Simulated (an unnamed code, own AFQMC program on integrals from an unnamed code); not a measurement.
# H2O− (doublet): AFQMC on the coupled-cluster ladder at angle H2–O1–H3 = 180.0°, aug-cc-pVDZ, part 2 of 2

unnamed code, Gaussian basis, and an in-house AFQMC program on its integrals; all values are calculated; aug-cc-pVDZ, frozen cores. The steps go on from the part before.

### Step 11. CCSD(T) on UHF

The input, in.yaml:

```yaml
crystal:
  periodic: [false, false, false]
  atoms:
    - {symbol: O, position_ang: [0.000000, 0.000000, 0.000000]}
    - {symbol: H, position_ang: [0.000000, 0.000000, -0.977281]}
    - {symbol: H, position_ang: [0.000000, 0.000000, 0.977281]}
basis:
  gaussian: {orbitals: aug-cc-pVDZ}
total_charge: -1
magnetization: {spin_polarized: true, initial_magnetization: 1}
correlation: {method: ccsd_t, electrons: outside_noble_gas, hamiltonian_folder: ham}
```

Command:

```bash
dft run in.yaml --threads 1 --pin off --events-out ev --progress --plain --max-ram 1382MiB
```

The log of the run:

```text
Functional definition: HF
  name "HF"
  cite "Fock, Z. Phys. 61, 126 (1930) doi:10.1007/BF01340294"
  parent pbe
  exchange = exact_x
  correlation = 0
385 factors; integrals over basis functions are off by at most 8.0e-4 eV
mean field evaluation 1: about -2064.6469 eV, gradient 2.0e1 eV
mean field evaluation 2: about -2064.6472 eV, gradient 2.0e1 eV
mean field evaluation 4: about -2066.5813 eV, gradient 1.6e0 eV
mean field evaluation 8: about -2066.6293 eV, gradient 5.4e-2 eV
mean field evaluation 16: about -2066.6156 eV, gradient 7.6e-1 eV
mean field evaluation 32: about -2066.6280 eV, gradient 7.0e-2 eV
mean field evaluation 64: about -2066.1531 eV, gradient 6.8e-3 eV
mean field evaluation 96: about -2057.6737 eV, gradient 5.4e0 eV
mean field evaluation 128: about -2058.8887 eV, gradient 4.0e-1 eV
mean field evaluation 160: about -2066.1531 eV, gradient 3.5e-3 eV
mean field evaluation 192: about -2058.0057 eV, gradient 6.4e-4 eV
mean field evaluation 224: about -2057.8192 eV, gradient 1.8e0 eV
mean field evaluation 256: about -2066.6291 eV, gradient 1.0e-1 eV
mean field evaluation 288: about -2058.8911 eV, gradient 5.6e-3 eV
mean field evaluation 320: about -2062.8561 eV, gradient 1.3e-3 eV
mean field -2066.62935095 eV, -75.9472278356 hartree, gradient 1.0e-6 eV, S^2 0.750534; 6 other end points of the search recorded, 0 dependent functions left out
determinant -2066.62935095 eV, -75.9472278356 hartree, with singles and doubles -2073.07596579 eV, -76.1841365613 hartree
determinant -2066.15307179 eV, -75.9297248995 hartree, with singles and doubles -2072.46703984 eV, -76.1617589457 hartree
1 core orbitals not correlated: weight in the atoms' cores, before any rotation towards them, 1.000 or more for the frozen orbitals, at most 0.000 for the correlated occupied ones
reference -2066.62935095 eV, -75.9472278356 hartree; 5, 4 occupied and 35, 36 virtual orbitals, 385 factors
second order -6.28286029 eV of doubles, -0.00000000 eV of singles
cycle   1  -6.43970782 eV  change   -1.2e-1 eV  update   2.2e-2
cycle   2  -6.45318284 eV  change   -1.3e-2 eV  update   8.6e-3
cycle   3  -6.45385687 eV  change   -6.7e-4 eV  update   3.6e-3
cycle   4  -6.45589575 eV  change   -2.0e-3 eV  update   1.5e-3
cycle   5  -6.45588528 eV  change    1.0e-5 eV  update   4.2e-4
cycle   6  -6.45595791 eV  change   -7.3e-5 eV  update   1.1e-4
cycle   7  -6.45593594 eV  change    2.2e-5 eV  update   3.4e-5
cycle   8  -6.45593354 eV  change    2.4e-6 eV  update   1.2e-5
cycle   9  -6.45593457 eV  change   -1.0e-6 eV  update   3.9e-6
perturbative correction -0.17963061 eV, -0.0066013030 hartree
Total energy: -2073.26491613 eV, -76.1910803583 hartree
```

Wall time 2.6 s (1 thread of Arm Neoverse N1, shared host).

From the report: ⟨S²⟩ of the determinant 0.751 (pure doublet: 0.75); correlation -6.6356 eV; T1 0.023; largest double amplitude 0.03.

This run also writes the integrals to the folder ham.

### Step 12. CCSDT(Q) on UHF

Edit in.yaml of step 11 so:

```diff
@@ -10,2 +10,2 @@
 magnetization: {spin_polarized: true, initial_magnetization: 1}
-correlation: {method: ccsd_t, electrons: outside_noble_gas, hamiltonian_folder: ham}
+correlation: {method: ccsdt_q, electrons: outside_noble_gas}
```

Launched as before.

The log of the run:

```text
Functional definition: HF
  name "HF"
  cite "Fock, Z. Phys. 61, 126 (1930) doi:10.1007/BF01340294"
  parent pbe
  exchange = exact_x
  correlation = 0
624 factors; integrals over basis functions are off by at most 2.4e-7 eV
mean field evaluation 1: about -2064.6473 eV, gradient 2.0e1 eV
mean field evaluation 2: about -2064.6472 eV, gradient 2.0e1 eV
mean field evaluation 4: about -2066.5813 eV, gradient 1.6e0 eV
mean field evaluation 8: about -2066.6293 eV, gradient 5.4e-2 eV
mean field evaluation 16: about -2066.6160 eV, gradient 7.6e-1 eV
mean field evaluation 32: about -2066.6280 eV, gradient 7.0e-2 eV
mean field evaluation 64: about -2066.1531 eV, gradient 6.8e-3 eV
mean field evaluation 96: about -2057.6737 eV, gradient 5.4e0 eV
mean field evaluation 128: about -2058.8887 eV, gradient 4.0e-1 eV
mean field evaluation 160: about -2066.1531 eV, gradient 3.5e-3 eV
mean field evaluation 192: about -2058.0057 eV, gradient 6.4e-4 eV
mean field evaluation 224: about -2057.8192 eV, gradient 1.8e0 eV
mean field evaluation 256: about -2066.6291 eV, gradient 1.0e-1 eV
mean field evaluation 288: about -2058.8911 eV, gradient 5.6e-3 eV
mean field evaluation 320: about -2062.8561 eV, gradient 1.3e-3 eV
a density is far from that of the atoms, so the factors are made again for it
642 factors; integrals over basis functions are off by at most 1.1e-7 eV
mean field evaluation 352: about -2066.1531 eV, gradient 2.4e-6 eV
mean field evaluation 384: about -2066.6294 eV, gradient 1.0e-6 eV
mean field evaluation 416: about -2058.1212 eV, gradient 3.2e-3 eV
mean field evaluation 448: about -2059.0119 eV, gradient 2.2e1 eV
mean field evaluation 480: about -2066.1217 eV, gradient 6.6e-1 eV
mean field evaluation 512: about -2058.0073 eV, gradient 2.0e-1 eV
mean field evaluation 544: about -2060.3533 eV, gradient 2.9e0 eV
mean field evaluation 576: about -2062.8561 eV, gradient 4.0e-4 eV
mean field evaluation 608: about -2059.6617 eV, gradient 4.2e0 eV
mean field evaluation 640: about -2062.8582 eV, gradient 1.9e-1 eV
mean field -2066.62935447 eV, -75.9472279652 hartree, gradient 1.0e-6 eV, S^2 0.750534; 7 other end points of the search recorded, 0 dependent functions left out
determinant -2066.62935447 eV, -75.9472279652 hartree, with singles and doubles -2073.07597475 eV, -76.1841368906 hartree
determinant -2066.15307224 eV, -75.9297249161 hartree, with singles and doubles -2072.46704618 eV, -76.1617591786 hartree
1 core orbitals not correlated: weight in the atoms' cores, before any rotation towards them, 1.000 or more for the frozen orbitals, at most 0.000 for the correlated occupied ones
reference -2066.62935447 eV, -75.9472279652 hartree; 5, 4 occupied and 35, 36 virtual orbitals, 642 factors
second order -6.28287364 eV of doubles, -0.00000000 eV of singles
cycle   1  -6.26729955 eV  change    1.6e-2 eV  update   7.8e-2
cycle   2  -6.50515948 eV  change   -2.4e-1 eV  update   4.0e-2
cycle   3  -6.68306938 eV  change   -1.8e-1 eV  update   1.9e-2
cycle   4  -6.66708780 eV  change    1.6e-2 eV  update   7.8e-3
cycle   5  -6.64225418 eV  change    2.5e-2 eV  update   3.8e-3
cycle   6  -6.64306930 eV  change   -8.2e-4 eV  update   1.5e-3
cycle   7  -6.64463772 eV  change   -1.6e-3 eV  update   5.6e-4
cycle   8  -6.64452778 eV  change    1.1e-4 eV  update   2.0e-4
cycle   9  -6.64440847 eV  change    1.2e-4 eV  update   8.8e-5
cycle  10  -6.64448306 eV  change   -7.5e-5 eV  update   4.2e-5
cycle  11  -6.64441043 eV  change    7.3e-5 eV  update   1.4e-5
cycle  12  -6.64440110 eV  change    9.3e-6 eV  update   5.8e-6
cycle  13  -6.64440967 eV  change   -8.6e-6 eV  update   2.5e-6
cycle  14  -6.64440733 eV  change    2.3e-6 eV  update   1.1e-6
cycle  15  -6.64440757 eV  change   -2.4e-7 eV  update   4.7e-7
perturbative correction -0.01473198 eV, -0.0005413904 hartree
Total energy: -2073.28849403 eV, -76.1919468301 hartree
```

It took 43 s on 1 thread of Arm Neoverse N1, shared host; peak memory 0.38 GiB.

From the report: ⟨S²⟩ of the determinant 0.751 (pure doublet: 0.75); correlation -6.6591 eV; T1 0.024; largest double amplitude 0.03.

### Step 13. All levels side by side

On the ROHF determinant, counted from CCSDT(Q) (a yardstick, not exact):

```
                                              level  energy (eV)  from CCSDT(Q) (kJ/mol)  statistical error (kJ/mol)
                                                 HF   -2066.6259                  +642.7                                    
                                                MP2   -2072.9098                   +36.4                                    
                                               CCSD   -2073.0852                   +19.5                                    
                                            CCSD(T)   -2073.2648                    +2.1                                    
                                           CCSDT(Q)   -2073.2871                     0.0                                    
Phaseless AFQMC, CISD trial, step 0.005, 60 walkers   -2073.2808                    +0.6                         1.3
```

The functionals' totals stand on their own zeros and serve differences with other points: PBE -2076.014 eV; r2SCAN -2076.998 eV; PBE0 -2075.883 eV; B3LYP -2078.285 eV; wB97M-V -2077.104 eV; B2PLYP -2076.303 eV.

### Step 14. What came out

This closing draws on all 2 parts.

```
                                         quantity              value
                    CCSD(T) on ROHF from CCSDT(Q)        +2.1 kJ/mol
Phaseless AFQMC, CISD trial on ROHF from CCSDT(Q)  +0.6 ± 1.3 kJ/mol
```

In words: On ROHF the phaseless walk with the CISD trial lies +0.6 kJ/mol from CCSDT(Q), within three error bars. Error bars are statistical and leave out the constraint, the time step and what remains of the start.

The anion's highest level is positive in at least one run, so there the basis alone may hold the extra electron.
